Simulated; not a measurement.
# BH₄ (doublet): inputs that go wrong at distance B1–H5 = 2.669 Å

4 inputs are run for BH₄ (doublet) as typed; the log has to tell whether the result can be used and what must change.

Program: an electronic-structure code, Gaussian basis. Level of theory: the settings change from run to run. These are calculated values, not measurements.

## Step 1: The system

The geometry derives from a PBE0/def2-TZVP stationary point (not a proven minimum). One bond is set to the value named and the two fragments are kept rigid.

5 atoms, charge 0, spin multiplicity 2.

Atoms are counted from 1 here; the program's logs count them from 0.

Bond lengths: B1–H2 1.220 Å, B1–H3 1.220 Å, B1–H4 1.220 Å. Angles: H2–B1–H3 96.8°, H2–B1–H4 96.8°, H3–B1–H4 139.9°.

## Step 2: Attempt 1

File in.yaml:

```yaml
crystal:
  periodic: [false, false, false]
  atoms:
    - {symbol: B, position_ang: [-0.034054, 0.065573, 0.064946]}
    - {symbol: H, position_ang: [0.380631, 0.878068, 0.875599]}
    - {symbol: H, position_ang: [-0.458381, -0.742121, 0.875407]}
    - {symbol: H, position_ang: [-0.446866, 0.874219, -0.750497]}
    - {symbol: H, position_ang: [0.889880, -1.713491, -1.697109]}
basis:
  gaussian: {orbitals: 6-31G}
magnetization: {spin_polarized: false, initial_magnetization: 1}
hamiltonian: {pseudopotentials: {relativity: none}}
correlation: {method: sc_nevpt2, electrons: valence, active_space: {window: {electrons: 1, orbitals: 5}, states: [{multiplicity: 2, weights: [0.5, 1]}], root: 1}}
output: {forces: true}
```

Started as:

```sh
> dft run in.yaml --threads 1 --pin off --events-out ev --progress --plain --max-ram 2393MiB
```

The program printed:

```text
Functional definition: HF
  name "HF"
  cite "Fock, Z. Phys. 61, 126 (1930) doi:10.1007/BF01340294"
  parent pbe
  exchange = exact_x
  correlation = 0
390 factors; integrals over basis functions are off by at most 1.7e-7 eV
mean field evaluation 1: about -728.6451 eV, gradient 1.0e1 eV
mean field evaluation 2: about -728.6409 eV, gradient 1.0e1 eV
mean field evaluation 4: about -729.8769 eV, gradient 7.6e-1 eV
mean field evaluation 8: about -729.8841 eV, gradient 1.3e-3 eV
mean field -729.88412011 eV, -26.8227466808 hartree, gradient 2.5e-6 eV, S^2 0.750000; 0 other end points of the search recorded, 0 dependent functions left out
reference -729.88412011 eV, -26.8227466808 hartree; 5, 4 occupied and 12, 13 virtual orbitals, 390 factors
state -728.12527669 eV, -26.7581103774 hartree
state -722.49326725 eV, -26.5511378481 hartree
state -728.12527669 eV, -26.7581103774 hartree; corrected -730.82870460 eV, -26.8574595205 hartree
state -722.49326725 eV, -26.5511378481 hartree; corrected -725.48228527 eV, -26.6609822340 hartree
WARN: 3 active orbitals are nearly empty or full. The corrections depend on them more than the energy does, and are more stable in an active space without them
the calculation of the forces begins
Error: an active orbital is full or empty, and SC-NEVPT2 has no forces then: leave it out of the active space
```

Run time: 0.15 s. Hardware: 1 thread of Arm Neoverse V2, shared host.

Diagnosis: The run stopped with an error. It says: «an active orbital is full or empty, and SC-NEVPT2 has no forces then: leave it out of the active space». Cure: drop the forces, or choose an active space whose orbitals are all partly filled.

## Step 3: Attempt 2

File in.yaml:

```yaml
crystal:
  periodic: [false, false, false]
  atoms:
    - {symbol: B, position_ang: [-0.034054, 0.065573, 0.064946]}
    - {symbol: H, position_ang: [0.380631, 0.878068, 0.875599]}
    - {symbol: H, position_ang: [-0.458381, -0.742121, 0.875407]}
    - {symbol: H, position_ang: [-0.446866, 0.874219, -0.750497]}
    - {symbol: H, position_ang: [0.889880, -1.713491, -1.697109]}
basis:
  gaussian: {orbitals: x2c-TZVPPall}
magnetization: {spin_polarized: false, initial_magnetization: 1}
correlation: {active_space: {ras: {orbitals: [3, 1, 82], electrons: 7, max_holes: 2, max_particles: 2}, fixed_orbitals: true}}
output: {forces: true}
```

Same command.

The program printed:

```text
Functional definition: HF
  name "HF"
  cite "Fock, Z. Phys. 61, 126 (1930) doi:10.1007/BF01340294"
  parent pbe
  exchange = exact_x
  correlation = 0
476 factors; integrals over basis functions are off by at most 1.1e-3 eV
mean field evaluation 1: about -728.8919 eV, gradient 1.2e1 eV
mean field evaluation 2: about -728.8919 eV, gradient 1.2e1 eV
mean field evaluation 4: about -730.7507 eV, gradient 1.2e0 eV
mean field evaluation 8: about -730.7612 eV, gradient 3.7e-2 eV
mean field -730.76118015 eV, -26.8549780429 hartree, gradient 9.3e-7 eV, S^2 0.750000; 0 other end points of the search recorded, 0 dependent functions left out
reference -730.76118015 eV, -26.8549780429 hartree; 5, 4 occupied and 82, 83 virtual orbitals, 476 factors
Error: with the densities for the forces the run needs 4.23 GiB of the host's memory, and 2.33 GiB are given
refused for memory
```

Wall time 0.27 s (1 thread of Arm Neoverse V2, shared host).

**Diagnosis.** The program refused it for memory. The method needs more than --max-ram allows. Cure: a smaller space or basis, or more memory.

## Step 4: Attempt 3

File in.yaml:

```yaml
crystal:
  periodic: [false, false, false]
  atoms:
    - {symbol: B, position_ang: [-0.034054, 0.065573, 0.064946]}
    - {symbol: H, position_ang: [0.380631, 0.878068, 0.875599]}
    - {symbol: H, position_ang: [-0.458381, -0.742121, 0.875407]}
    - {symbol: H, position_ang: [-0.446866, 0.874219, -0.750497]}
    - {symbol: H, position_ang: [0.889880, -1.713491, -1.697109]}
basis:
  gaussian: {orbitals: "6-31G*"}
magnetization: {spin_polarized: false, initial_magnetization: 1}
hamiltonian: {pseudopotentials: {relativity: scalar}}
correlation: {method: afqmc, electrons: outside_noble_gas}
```

The command is unchanged.

The program printed:

```text
Error: YAML parse error: error: line 13 column 23: unknown variant `afqmc`, expected one of mp2, rpa, ccsd, ccsd_t, bccd, bccd_t, ccsdt, ccsdt_q, ccsdt_q_b, ccsdtq, fci, sc_nevpt2, fic_nevpt4_sd, fic_mrcisd_q, fic_mrcisd_q_relaxed
  --> <input>:13:23
   |
11 | magnetization: {spin_polarized: false, initial_magnetization: 1}
12 | hamiltonian: {pseudopotentials: {relativity: scalar}}
13 | correlation: {method: afqmc, electrons: outside_noble_gas}
   |                       ^ unknown variant `afqmc`, expected one of mp2, rpa, ccsd, ccsd_t, bccd, bccd_t, ccsdt, ccsdt_q, ccsdt_q_b, ccsdtq, fci, sc_nevpt2, fic_nevpt4_sd, fic_mrcisd_q, fic_mrcisd_q_relaxed
```

Wall time 0.03 s (1 thread of Arm Neoverse V2, shared host).

Diagnosis: The run was refused. The method's name isn't one that the program knows. Cure: name one from the list in the message. The input holds other settings too (relativity set).

## Step 5: Attempt 4

File in.yaml:

```yaml
crystal:
  periodic: [false, false, false]
  atoms:
    - {symbol: B, position_ang: [-0.034054, 0.065573, 0.064946]}
    - {symbol: H, position_ang: [0.380631, 0.878068, 0.875599]}
    - {symbol: H, position_ang: [-0.458381, -0.742121, 0.875407]}
    - {symbol: H, position_ang: [-0.446866, 0.874219, -0.750497]}
    - {symbol: H, position_ang: [0.889880, -1.713491, -1.697109]}
basis:
  gaussian: {orbitals: cc-pVDZ}
magnetization: {spin_polarized: false, initial_magnetization: 1}
correlation: {method: fic_nevpt4_sd, electrons: outside_noble_gas, active_space: {window: {electrons: 5, orbitals: 5}}}
frozen_core: true
```

Same command.

The program printed:

```text
Error: YAML parse error: error: line 13 column 1: unknown field `frozen_core`, expected one of crystal, accuracy, basis, kpoints, hamiltonian, magnetization, projection, total_charge, correlation, batch, efield, external_charges, scf, relax, neb, saddle, md, ramp, phonons, dielectric, real_time, elastic, magnetic_configurations, gw, evaluate, workflow, output, checkpoint, execution
  --> <input>:13:1
   |
11 | magnetization: {spin_polarized: false, initial_magnetization: 1}
12 | correlation: {method: fic_nevpt4_sd, electrons: outside_noble_gas…
13 | frozen_core: true
   | ^ unknown field `frozen_core`, expected one of crystal, accuracy, basis, kpoints, hamiltonian, magnetization, projection, total_charge, correlation, batch, efield, external_charges, scf, relax, neb, saddle, md, ramp, phonons, dielectric, real_time, elastic, magnetic_configurations, gw, evaluate, workflow, output, checkpoint, execution
```

Wall time 0.03 s (1 thread of Arm Neoverse V2, shared host).

What is wrong: The run was refused. The input holds a key that the program doesn't read here. Cure: remove it or spell it as the reference does.

## Step 6: Summary

```tsv
attempt	level	ended	cause	time
1	NEVPT2(1,5)/6-31G	stopped by an error	an active orbital is full or empty, and SC-NEVPT2 has no forces then: leave it out of the active space	0.15 s
2	CISD/x2c-TZVPPall	out of memory	the method needs more than --max-ram allows	0.27 s
3	'afqmc'/6-31G*	refused	the method's name isn't one that the program knows	0.03 s
4	NEVPT4(SD)(5,5)/cc-pVDZ	refused	the input holds a key that the program doesn't read here	0.03 s
```

1 stopped by an error, 1 out of memory, 2 refused.
